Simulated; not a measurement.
# Al₂H₂ (triplet): one geometry, many settings at a displaced geometry (v1)

What do other methods and options give for Al₂H₂ (triplet) at this geometry, and how long do they take?

Computed with an electronic-structure code, Gaussian basis. Level: the settings change from run to run.

22 further runs of the same task are left out: 7 that didn't finish, 15 set aside as unsound or not needed.

## 1. The system

The geometry is a PBE0/def2-TZVP stationary point (not a proven minimum) with its atoms shifted at random (size 0.040 Å).

4 atoms, charge 0, spin multiplicity 3.

Atoms are counted from 1 here; the program's logs count them from 0.

Bond lengths: Al1–Al2 2.311 Å, Al1–H3 1.522 Å, Al2–H4 1.588 Å. Angles: Al2–Al1–H3 177.9°, Al1–Al2–H4 178.0°.

## 2. CASSCF(6,5)/STO-3G

in.yaml

```yaml
crystal:
  periodic: [false, false, false]
  atoms:
    - {symbol: Al, position_ang: [0.002337, -0.001845, 1.172227]}
    - {symbol: Al, position_ang: [0.001504, -0.017987, -1.138938]}
    - {symbol: H, position_ang: [0.049468, 0.041323, 2.693004]}
    - {symbol: H, position_ang: [-0.053309, -0.021491, -2.726292]}
basis:
  gaussian: {orbitals: STO-3G, fitting: {mean_field: def2-universal-jkfit}}
magnetization: {spin_polarized: false, initial_magnetization: 2}
correlation: {active_space: {window: {electrons: 6, orbitals: 5}}}
```

On the command line:

```sh
$ dft run in.yaml --threads 1 --pin off --events-out ev --progress --plain --max-ram 2393MiB
```

Log:

```text
Functional definition: HF
  name "HF"
  cite "Fock, Z. Phys. 61, 126 (1930) doi:10.1007/BF01340294"
  parent pbe
  exchange = exact_x
  correlation = 0
292 factors; integrals over basis functions are off by at most 7.0e-3 eV
mean field evaluation 1: about -13030.7614 eV, gradient 1.1e1 eV
mean field evaluation 2: about -13031.4841 eV, gradient 2.0e0 eV
mean field evaluation 4: about -13031.5902 eV, gradient 5.4e-1 eV
mean field evaluation 8: about -13031.3317 eV, gradient 3.0e0 eV
mean field evaluation 16: about -13031.8963 eV, gradient 2.7e-6 eV
mean field evaluation 32: about -13031.8112 eV, gradient 1.4e0 eV
mean field evaluation 64: about -13031.8955 eV, gradient 1.9e-1 eV
mean field -13031.89632210 eV, -478.9133565006 hartree, gradient 2.7e-6 eV, S^2 2.000000; 10 other end points of the search recorded, 0 dependent functions left out
reference -13031.89632210 eV, -478.9133565006 hartree; 15, 13 occupied and 5, 7 virtual orbitals, 292 factors
state -13032.48396504 eV, -478.9349519803 hartree
the orbitals are reached from a further start. From the first start the search ends at -13032.32332818 eV, -478.9290486845 hartree
Total energy: -13032.48396504 eV, -478.9349519803 hartree
```

Run time: 0.93 s. Hardware: 1 thread of Arm Neoverse V1, shared host.

From the report: 100 determinants; active occupations 2.00, 1.96, 1.00, 1.00, 0.04.

## 3. BCCD on ROHF/cc-pVDZ

Changes to in.yaml since step 2:

```diff
@@ -8,4 +8,4 @@
 basis:
-  gaussian: {orbitals: STO-3G, fitting: {mean_field: def2-universal-jkfit}}
+  gaussian: {orbitals: cc-pVDZ, point_charges: [{charge: -0.50, position_ang: [3.154, -0.956, -0.558]}]}
 magnetization: {spin_polarized: false, initial_magnetization: 2}
-correlation: {active_space: {window: {electrons: 6, orbitals: 5}}}
+correlation: {method: bccd, electrons: valence}
```

The command is unchanged.

Log, cut to the lines that bear on the results:

```text
Functional definition: HF
  name "HF"
  cite "Fock, Z. Phys. 61, 126 (1930) doi:10.1007/BF01340294"
  parent pbe
[...]
448 factors; integrals over basis functions are off by at most 1.1e-3 eV
[...]
mean field -13195.35834381 eV, -484.9204749998 hartree, gradient 3.2e-6 eV, S^2 2.000000; 3 other end points of the search recorded, 0 dependent functions left out
determinant -13195.35834381 eV, -484.9204749998 hartree, with singles and doubles -13199.05372166 eV, -485.0562776309 hartree
determinant -13193.28514923 eV, -484.8442865044 hartree, with singles and doubles -13196.92512828 eV, -484.9780532672 hartree
10 core orbitals not correlated: weight in the atoms' cores, before any rotation towards them, 1.000 or more for the frozen orbitals, at most 0.000 for the correlated occupied ones
reference -13195.35834381 eV, -484.9204749998 hartree; 5, 3 occupied and 31, 33 virtual orbitals, 448 factors
second order -2.82743877 eV of doubles, -0.03757158 eV of singles
cycle   1  -3.69346279 eV  change    1.9e-3 eV  update   3.8e-3
[...]
cycle   9  -3.69134606 eV  change    1.7e-7 eV  update   5.8e-6
Total energy: -13199.04968987 eV, -485.0561294654 hartree
```

It took 1.7 s on 1 thread of Arm Neoverse V1, shared host.

From the report: correlation -3.6913 eV; largest double amplitude 0.06.

## 4. HF/cc-pVDZ

Changes to in.yaml since step 3:

```diff
@@ -8,4 +8,5 @@
 basis:
-  gaussian: {orbitals: cc-pVDZ, point_charges: [{charge: -0.50, position_ang: [3.154, -0.956, -0.558]}]}
+  gaussian: {orbitals: cc-pVDZ}
 magnetization: {spin_polarized: false, initial_magnetization: 2}
-correlation: {method: bccd, electrons: valence}
+hamiltonian: {xc: hf}
+output: {orbitals: {seedname: orbitals}}
```

Launched as before.

Log:

```text
Functional definition: HF
  name "HF"
  cite "Fock, Z. Phys. 61, 126 (1930) doi:10.1007/BF01340294"
  parent pbe
  exchange = exact_x
  correlation = 0
448 factors; integrals over basis functions are off by at most 1.1e-3 eV
mean field evaluation 1: about -13194.4503 eV, gradient 9.1e0 eV
mean field evaluation 2: about -13194.4528 eV, gradient 9.1e0 eV
mean field evaluation 4: about -13195.2629 eV, gradient 5.0e-1 eV
mean field evaluation 8: about -13195.2650 eV, gradient 9.3e-5 eV
mean field -13195.26497069 eV, -484.9170436011 hartree, gradient 8.1e-6 eV, S^2 2.000000; 0 other end points of the search recorded, 0 dependent functions left out
reference -13195.26497069 eV, -484.9170436011 hartree; 15, 13 occupied and 31, 33 virtual orbitals, 448 factors
Total energy: -13195.26497069 eV, -484.9170436011 hartree
```

Wall time 0.3 s (1 thread of Arm Neoverse V1, shared host).

## 5. MP2 on UHF/6-31G*

Changes to in.yaml since step 4:

```diff
@@ -8,5 +8,5 @@
 basis:
-  gaussian: {orbitals: cc-pVDZ}
-magnetization: {spin_polarized: false, initial_magnetization: 2}
-hamiltonian: {xc: hf}
-output: {orbitals: {seedname: orbitals}}
+  gaussian: {orbitals: "6-31G*"}
+magnetization: {spin_polarized: true, initial_magnetization: 2}
+correlation: {method: mp2, electrons: all}
+output: {forces: true}
```

The command is unchanged.

Log, cut to the lines that bear on the results:

```text
Functional definition: HF
  name "HF"
  cite "Fock, Z. Phys. 61, 126 (1930) doi:10.1007/BF01340294"
  parent pbe
[...]
394 factors; integrals over basis functions are off by at most 1.0e-3 eV
[...]
mean field -13194.41292191 eV, -484.8857313860 hartree, gradient 1.1e-6 eV, S^2 2.022437; 2 other end points of the search recorded, 0 dependent functions left out
reference -13194.41292191 eV, -484.8857313860 hartree; 15, 13 occupied and 27, 29 virtual orbitals, 394 factors
second order -2.80318124 eV of doubles, -0.00000000 eV of singles
[...]
Total energy: -13197.21610315 eV, -484.9887463963 hartree
Atom 0 at     0.002337    -0.001845     1.172227 Å, force    -0.079829    -0.028361    -1.053563 eV/Å
Atom 1 at     0.001504    -0.017987    -1.138938 Å, force     0.042996     0.024141     0.006483 eV/Å
Atom 2 at     0.049468     0.041323     2.693004 Å, force     0.050926     0.019811     0.888193 eV/Å
Atom 3 at    -0.053309    -0.021491    -2.726292 Å, force    -0.014092    -0.015591     0.158887 eV/Å
Dipole moment:     0.001343    -0.005351     0.019913 e Å
```

It took 0.72 s on 1 thread of Arm Neoverse V1, shared host.

From the report: ⟨S²⟩ of the determinant 2.022 (pure triplet: 2.00).

## 6. CCSDT on ROHF/6-31G

Changes to in.yaml since step 5:

```diff
@@ -8,5 +8,5 @@
 basis:
-  gaussian: {orbitals: "6-31G*"}
-magnetization: {spin_polarized: true, initial_magnetization: 2}
-correlation: {method: mp2, electrons: all}
+  gaussian: {orbitals: 6-31G}
+magnetization: {spin_polarized: false, initial_magnetization: 2}
+correlation: {method: ccsdt, electrons: outside_noble_gas}
 output: {forces: true}
```

The command is unchanged.

Log, cut to the lines that bear on the results:

```text
Functional definition: HF
  name "HF"
  cite "Fock, Z. Phys. 61, 126 (1930) doi:10.1007/BF01340294"
  parent pbe
[...]
588 factors; integrals over basis functions are off by at most 1.3e-7 eV
[...]
mean field -13193.54076786 eV, -484.8536803156 hartree, gradient 3.1e-6 eV, S^2 2.000000; 4 other end points of the search recorded, 0 dependent functions left out
[...]
determinant -13193.54076786 eV, -484.8536803156 hartree, with singles and doubles -13195.81148913 eV, -484.9371277834 hartree
determinant -13191.48686469 eV, -484.7782007665 hartree, with singles and doubles -13193.48729379 eV, -484.8517151800 hartree
determinant -13191.32107771 eV, -484.7721082071 hartree, with singles and doubles -13193.36395101 eV, -484.8471824165 hartree
10 core orbitals not correlated: weight in the atoms' cores, before any rotation towards them, 1.000 or more for the frozen orbitals, at most 0.000 for the correlated occupied ones
reference -13193.54076786 eV, -484.8536803156 hartree; 5, 3 occupied and 15, 17 virtual orbitals, 588 factors
second order -1.55847662 eV of doubles, -0.03848768 eV of singles
cycle   1  -2.02621213 eV  change   -4.3e-1 eV  update   7.3e-2
[...]
cycle  16  -2.34383979 eV  change    1.8e-7 eV  update   3.1e-7
[...]
Total energy: -13195.88460765 eV, -484.9398148393 hartree
Atom 0 at     0.002337    -0.001845     1.172227 Å, force    -0.110280    -0.040044    -0.436331 eV/Å
Atom 1 at     0.001504    -0.017987    -1.138938 Å, force     0.077199     0.020104    -0.560426 eV/Å
Atom 2 at     0.049468     0.041323     2.693004 Å, force     0.071469     0.036190     1.312768 eV/Å
Atom 3 at    -0.053309    -0.021491    -2.726292 Å, force    -0.038388    -0.016250    -0.316011 eV/Å
Dipole moment:     0.001261    -0.004631     0.017203 e Å
```

Wall time 5.5 s (1 thread of Arm Neoverse V1, shared host).

From the report: correlation -2.3438 eV; T1 0.024; largest double amplitude 0.11.

## 7. NEVPT2(2,4)/cc-pVDZ

Changes to in.yaml since step 6:

```diff
@@ -8,5 +8,4 @@
 basis:
-  gaussian: {orbitals: 6-31G}
+  gaussian: {orbitals: cc-pVDZ}
 magnetization: {spin_polarized: false, initial_magnetization: 2}
-correlation: {method: ccsdt, electrons: outside_noble_gas}
-output: {forces: true}
+correlation: {method: sc_nevpt2, electrons: outside_noble_gas, active_space: {window: {electrons: 2, orbitals: 4}, states: [{multiplicity: 3, weights: [1, 1, 0.5]}]}}
```

Same command.

Log, cut to the lines that bear on the results:

```text
Functional definition: HF
  name "HF"
  cite "Fock, Z. Phys. 61, 126 (1930) doi:10.1007/BF01340294"
  parent pbe
[...]
830 factors; integrals over basis functions are off by at most 1.4e-7 eV
[...]
mean field -13195.26501115 eV, -484.9170450881 hartree, gradient 1.9e-6 eV, S^2 2.000000; 0 other end points of the search recorded, 0 dependent functions left out
reference -13195.26501115 eV, -484.9170450881 hartree; 15, 13 occupied and 31, 33 virtual orbitals, 830 factors
state -13195.25046681 eV, -484.9165105933 hartree
state -13193.02669053 eV, -484.8347883221 hartree
state -13192.92576233 eV, -484.8310792794 hartree
state -13195.25046681 eV, -484.9165105933 hartree; corrected -13198.21058668 eV, -485.0252929920 hartree
state -13193.02669053 eV, -484.8347883221 hartree; corrected -13195.88754996 eV, -484.9399229671 hartree
state -13192.92576233 eV, -484.8310792794 hartree; corrected -13195.85758745 eV, -484.9388218652 hartree
Total energy: -13196.81077214 eV, -484.9738507567 hartree
```

Run time: 1.5 s. Hardware: 1 thread of Arm Neoverse V1, shared host.

From the report: 16 determinants; active occupations (of the averaged states) 0.83, 0.56, 0.56, 0.05.

## 8. BCCD(T) on ROHF/cc-pVDZ

Changes to in.yaml since step 7:

```diff
@@ -10,2 +10,3 @@
 magnetization: {spin_polarized: false, initial_magnetization: 2}
-correlation: {method: sc_nevpt2, electrons: outside_noble_gas, active_space: {window: {electrons: 2, orbitals: 4}, states: [{multiplicity: 3, weights: [1, 1, 0.5]}]}}
+correlation: {method: bccd_t, electrons: outside_noble_gas}
+accuracy: high
```

The command is unchanged.

Log, cut to the lines that bear on the results:

```text
Functional definition: HF
  name "HF"
  cite "Fock, Z. Phys. 61, 126 (1930) doi:10.1007/BF01340294"
  parent pbe
[...]
900 factors; integrals over basis functions are off by at most 3.1e-9 eV
[...]
mean field -13195.26501117 eV, -484.9170450885 hartree, gradient 3.0e-8 eV, S^2 2.000000; 1 other end points of the search recorded, 0 dependent functions left out
determinant -13195.26501117 eV, -484.9170450885 hartree, with singles and doubles -13198.95823904 eV, -485.0527687093 hartree
determinant -13193.07911391 eV, -484.8367148459 hartree, with singles and doubles -13196.71673679 eV, -484.9703950212 hartree
10 core orbitals not correlated: weight in the atoms' cores, before any rotation towards them, 1.000 or more for the frozen orbitals, at most 0.000 for the correlated occupied ones
reference -13195.26501117 eV, -484.9170450885 hartree; 5, 3 occupied and 31, 33 virtual orbitals, 900 factors
second order -2.82486436 eV of doubles, -0.03730208 eV of singles
cycle   1  -3.69144877 eV  change    1.8e-3 eV  update   3.8e-3
[...]
cycle  23  -3.68937881 eV  change  -2.8e-10 eV  update  7.8e-10
perturbative correction -0.12826469 eV, -0.0047136405 hartree
Total energy: -13199.08265467 eV, -485.0573408994 hartree
```

Run time: 3.7 s. Hardware: 1 thread of Arm Neoverse V1, shared host.

From the report: correlation -3.8176 eV; largest double amplitude 0.07.

## 9. CASSCF(2,9)/cc-pVDZ

Changes to in.yaml since step 8:

```diff
@@ -10,3 +10,3 @@
 magnetization: {spin_polarized: false, initial_magnetization: 2}
-correlation: {method: bccd_t, electrons: outside_noble_gas}
-accuracy: high
+correlation: {active_space: {window: {electrons: 2, orbitals: 9}}}
+output: {forces: true}
```

Launched as before.

Log, cut to the lines that bear on the results:

```text
Functional definition: HF
  name "HF"
  cite "Fock, Z. Phys. 61, 126 (1930) doi:10.1007/BF01340294"
  parent pbe
[...]
448 factors; integrals over basis functions are off by at most 1.1e-3 eV
[...]
mean field -13195.26497069 eV, -484.9170436011 hartree, gradient 1.8e-6 eV, S^2 2.000000; 0 other end points of the search recorded, 0 dependent functions left out
reference -13195.26497069 eV, -484.9170436011 hartree; 15, 13 occupied and 31, 33 virtual orbitals, 448 factors
state -13195.47777623 eV, -484.9248640603 hartree
[...]
Total energy: -13195.47777623 eV, -484.9248640603 hartree
Atom 0 at     0.002337    -0.001845     1.172227 Å, force    -0.072331    -0.020300    -0.822856 eV/Å
Atom 1 at     0.001504    -0.017987    -1.138938 Å, force     0.034912     0.024903    -0.205055 eV/Å
Atom 2 at     0.049468     0.041323     2.693004 Å, force     0.045681     0.012992     0.759130 eV/Å
Atom 3 at    -0.053309    -0.021491    -2.726292 Å, force    -0.008262    -0.017595     0.268781 eV/Å
Dipole moment:     0.001592    -0.007029     0.023198 e Å
```

Wall time 6.5 s (1 thread of Arm Neoverse V1, shared host).

From the report: 81 determinants; active occupations 0.98, 0.98, 0.01, 0.01, 0.00, 0.00, 0.00, 0.00, 0.00.

## 10. CCSD(T)/cc-pVDZ

Changes to in.yaml since step 9:

```diff
@@ -8,5 +8,6 @@
 basis:
-  gaussian: {orbitals: cc-pVDZ}
-magnetization: {spin_polarized: false, initial_magnetization: 2}
-correlation: {active_space: {window: {electrons: 2, orbitals: 9}}}
+  gaussian: {orbitals: cc-pVDZ, fitting: {mean_field: def2-universal-jkfit}}
+magnetization: {spin_polarized: true, initial_magnetization: 2}
+hamiltonian: {xc: {name: B3LYP}}
+correlation: {method: ccsd_t, electrons: all}
 output: {forces: true}
```

Same command.

Log, cut to the lines that bear on the results:

```text
Functional definition: B3LYP
  name "B3LYP"
  cite "Stephens, Devlin, Chabalowski & Frisch, J. Phys. Chem. 98, 11623 (1994) doi:10.1021/j100096a001"
  cite "Becke, Phys. Rev. A 38, 3098 (1988) doi:10.1103/PhysRevA.38.3098"
  cite "Lee, Yang & Parr, Phys. Rev. B 37, 785 (1988) doi:10.1103/PhysRevB.37.785"
  cite "Vosko, Wilk & Nusair, Can. J. Phys. 58, 1200 (1980) doi:10.1139/p80-159"
[...]
292 factors; integrals over basis functions are off by at most 3.7e-1 eV
[...]
mean field -13224.74453153 eV, -486.0003974801 hartree, gradient 1.2e-6 eV, S^2 2.004576; 0 other end points of the search recorded, 0 dependent functions left out
reference -13195.00523491 eV, -484.9074984870 hartree; 15, 13 occupied and 31, 33 virtual orbitals, 292 factors
second order -3.30664505 eV of doubles, -0.24932924 eV of singles
cycle   1  -4.02357767 eV  change   -4.7e-1 eV  update   6.0e-2
[...]
cycle  13  -4.21563283 eV  change    2.5e-7 eV  update   9.4e-7
perturbative correction -0.14492262 eV, -0.0053258082 hartree
[...]
Total energy: -13199.36579036 eV, -485.0677459443 hartree
Atom 0 at     0.002337    -0.001845     1.172227 Å, force    -0.075922    -0.024648    -0.668059 eV/Å
Atom 1 at     0.001504    -0.017987    -1.138938 Å, force     0.041078     0.020770    -0.318679 eV/Å
Atom 2 at     0.049468     0.041323     2.693004 Å, force     0.049301     0.019288     0.885842 eV/Å
Atom 3 at    -0.053309    -0.021491    -2.726292 Å, force    -0.014458    -0.015409     0.100896 eV/Å
Dipole moment:     0.001240    -0.005521     0.019034 e Å
```

It took 21 s on 1 thread of Arm Neoverse V1, shared host.

From the report: ⟨S²⟩ of the determinant 2.005 (pure triplet: 2.00); correlation -4.3606 eV; T1 0.011; largest double amplitude 0.07. The orbitals are Kohn-Sham ones, so correlation energy and T1 don't compare with those on Hartree-Fock orbitals.

## 11. The runs in one table

Where basis and cores are those of an earlier UCCSDT(Q)/cc-pVDZ run (-13199.1279 eV), and the state is the same kind, the miss against it is given.

```csv
level,correlated,functions,energy (eV),from UCCSDT(Q) (meV),time
"CASSCF(6,5)/STO-3G",,20,-13032.4840,,0.93 s
BCCD on ROHF/cc-pVDZ (beside a point charge),valence,46,-13199.0497,,1.7 s
HF/cc-pVDZ,,46,-13195.2650,3862.9,0.3 s
MP2 on UHF/6-31G*,all,42,-13197.2161,,0.72 s
CCSDT on ROHF/6-31G,outside noble gas,30,-13195.8846,,5.5 s
"NEVPT2(2,4)/cc-pVDZ (mean of several states)",outside noble gas,46,-13196.8108,,1.5 s
BCCD(T) on ROHF/cc-pVDZ,outside noble gas,46,-13199.0827,45.3,3.7 s
"CASSCF(2,9)/cc-pVDZ",,46,-13195.4778,3650.1,6.5 s
CCSD(T)/cc-pVDZ (on B3LYP orbitals),all,46,-13199.3658,,21 s
```

## 12. What came out

| quantity | value |
| --- | --- |
| runs | 9 |
| quickest | HF/cc-pVDZ, 0.3 s |
| slowest | CCSD(T)/cc-pVDZ (on B3LYP orbitals), 21 s |

**Reading.** Total energies in different bases, with other cores or another treatment of relativity can't be set against each other. CCSD(T)/cc-pVDZ (on B3LYP orbitals) took 70 times as long as HF/cc-pVDZ; the jobs differ in more than the method. Hartree-Fock, CASSCF and CASCI lack dynamic correlation by design.
